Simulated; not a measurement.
With r²SCAN (plane waves, PAW), Al₄C₃ in the trigonal phase (R-3m; Al on 6c, Al on 6c, C on 6c, C on 3a) relaxes to a = 3.337 Å, c = 24.948 Å. C on 3a has 6 nearest neighbours from 2.17 Å (octahedral). Its formation energy from the elements is -0.22 eV/atom, with no fitted shifts.

The Kohn–Sham gap is 1.71 eV (indirect). The valence maximum lies at Γ and the conduction minimum at L (3 equivalent valleys). The screened hybrid HSE06 puts the gap at 2.16 eV. Electrons at the band edge weigh 0.19, 0.45, 0.89 mₑ (principal values).

An equation-of-state fit gives a bulk modulus of 1710 kbar.

Measured, for comparison: ΔH_f (eV/atom) -0.32 [room temperature; 298 K; as given in Amanda Wang, Ryan Kingsbury, Matthew McDermott et al., Scientific Reports (2021), doi:10.1038/s41598-021-94550-5] against -0.22. The calculation is for a static lattice.

The first step of the workflow began from a Materials Project structure, measured or hypothetical; the Crystallography Open Database files this formula in space group No. 166, but the cells were not matched. Its standing as an ambient phase is unchecked. The r²SCAN relaxation kept the symmetry of its start; its stability against distortions is not shown here. The references are the lowest solids computed at this level, not always the standard phases.

Potentials: the later of the program's two PAW sets.
